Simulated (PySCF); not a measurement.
# CO (carbon monoxide) at M06-L/aug-cc-pVTZ

What is the vertical ionisation energy of CO (carbon monoxide) at M06-L/aug-cc-pVTZ? Input form: a Python script.

The results are computed with PySCF 2.14.0.

2 further runs of the same task are left out: 2 set aside as unsound or not needed. Runs told in other sessions of the task aren't counted.

**Measured values to compare with.**

NIST CCCBDB quotes, for the gas: vertical ionisation energy 14.01 eV; dipole moment 0.11 D.

The results are compared with them further down.

### Step 1. The system as given

The species is CO (2 atoms), meant as a singlet with charge 0. SMILES: `[C-]#[O+]`. Geometry: relaxed at PBE0-D4/def2-TZVP.

Bond lengths: C1–O2 1.123 Å.

### Step 2. A single-point energy at M06-L/aug-cc-pVTZ

Contents of run.py:

```python
from pyscf import gto, dft

mol = gto.M(
    atom=[
    ('C', (0.479900, -0.155100, 0.247200)),
    ('O', (-0.479900, 0.155100, -0.247200)),
],
    verbose=3,
    basis='aug-cc-pvtz',
    max_memory=1860,
)

mf = dft.RKS(mol)
mf.xc = 'm06-l'
mf.conv_tol = 1e-10
mf.grids.level = 5
mf.kernel()
if not mf.converged:
    mf = mf.newton().run(mf.mo_coeff, mf.mo_occ)

energy = mf.e_tot
print('E(%s) = %.9f' % ('M06-L', energy))
```

Started as:

```bash
$ OMP_NUM_THREADS=1 python run.py
```

What it wrote:

```text
converged SCF energy = -113.337177728069
E(M06-L) = -113.337177728
```

Run time: 17 s. Hardware: 1 thread of Arm Neoverse N1, shared host; peak memory 0.47 GiB.

### Step 3. The doublet cation at the same level

Contents of start.xyz:

```xyz
2

C      0.479900    -0.155100     0.247200
O     -0.479900     0.155100    -0.247200
```

Contents of job.py:

```python
from pyscf import gto, dft

system = gto.M(
    atom='start.xyz',
    max_memory=1860,
    verbose=4,
    basis='aug-cc-pvtz',
    charge=1,
    spin=1,
)

mf = dft.UKS(system, xc='m06-l')
mf.grids.level = 5
mf.conv_tol = 1e-10
mf.kernel()
if not mf.converged:
    mf = mf.newton().run(mf.mo_coeff, mf.mo_occ)

e_tot = mf.e_tot
print('Final energy', e_tot)
```

Started as:

```bash
$ OMP_NUM_THREADS=1 python job.py
```

What it wrote:

```text
PySCF version 2.14.0

[INPUT] num. atoms = 2
[INPUT] num. electrons = 13
[INPUT] charge = 1
[INPUT] spin (= nelec alpha-beta = 2S) = 1
[INPUT] symmetry False subgroup None
[INPUT] Mole.unit = angstrom
[INPUT] Symbol           X                Y                Z      unit          X                Y                Z       unit  Magmom
[INPUT]  1 C      0.479900000000  -0.155100000000   0.247200000000 AA    0.906879567179  -0.293096521920   0.467140297992 Bohr   0.0
[INPUT]  2 O     -0.479900000000   0.155100000000  -0.247200000000 AA   -0.906879567179   0.293096521920  -0.467140297992 Bohr   0.0

nuclear repulsion = 22.6117833039058
number of shells = 26
number of NR pGTOs = 116
number of NR cGTOs = 92
basis = aug-cc-pvtz
ecp = {}

******** <class 'pyscf.dft.uks.UKS'> ********
method = UKS
initial guess = minao
damping factor = 0
level_shift factor = 0
DIIS = <class 'pyscf.scf.diis.CDIIS'>
diis_start_cycle = 1
diis_space = 8
diis_damp = 0
SCF conv_tol = 1e-10
SCF conv_tol_grad = None
SCF max_cycles = 50
direct_scf = True
direct_scf_tol = 1e-13
number electrons alpha = 7  beta = 6
XC library pyscf.dft.libxc version 7.0.0
    S. Lehtola, C. Steigemann, M. J.T. Oliveira, and M. A.L. Marques.,  SoftwareX 7, 1–5 (2018)
XC functionals = m06-l
    Y. Zhao and D. G. Truhlar.,  Theor. Chem. Acc. 120, 215 (2008)
radial grids:
    Treutler-Ahlrichs [JCP 102, 346 (1995); DOI:10.1063/1.469408] (M4) radial grids
[... 13 lines left out ...]
WARN: HOMO -0.357239512490425 >= LUMO -0.357239512490422
[... 54 lines left out ...]
converged SCF energy = -112.836232992989  <S^2> = 0.76884935  2S+1 = 2.0187614
Final energy -112.83623299298887
```

Run time: 38 s. Hardware: 1 thread of Arm Neoverse N1, shared host; peak memory 0.48 GiB.

### Step 4. What came out

Level: M06-L/aug-cc-pVTZ.

```
                                          quantity          value
                          singlet CO: total energy  -113.33718 Eh
                         singlet CO: dipole moment         0.19 D
                           singlet CO: HOMO energy       -9.23 eV
                           singlet CO: LUMO energy       -1.50 eV
                         singlet CO: HOMO–LUMO gap        7.73 eV
                      doublet cation: total energy  -112.83623 Eh
doublet cation: HOMO energy (highest over α and β)      -21.99 eV
 doublet cation: LUMO energy (lowest over α and β)      -17.66 eV
                              doublet cation: ⟨S²⟩          0.769
vertical ionisation energy (to the doublet cation)      13.631 eV
```

What this shows: The vertical ionisation energy comes to 13.63 eV (314 kcal/mol). The negative HOMO energy of the first species, 9.23 eV, lies 4.41 eV below that difference. The measured vertical value is 14.01 eV (NIST CCCBDB): this level is 0.38 eV (2.7 %) too low. At M06-L/aug-cc-pVTZ: Experiment gives 0.11 D for the dipole moment (NIST CCCBDB), so the computed value is 0.08 D (74 %) too high.
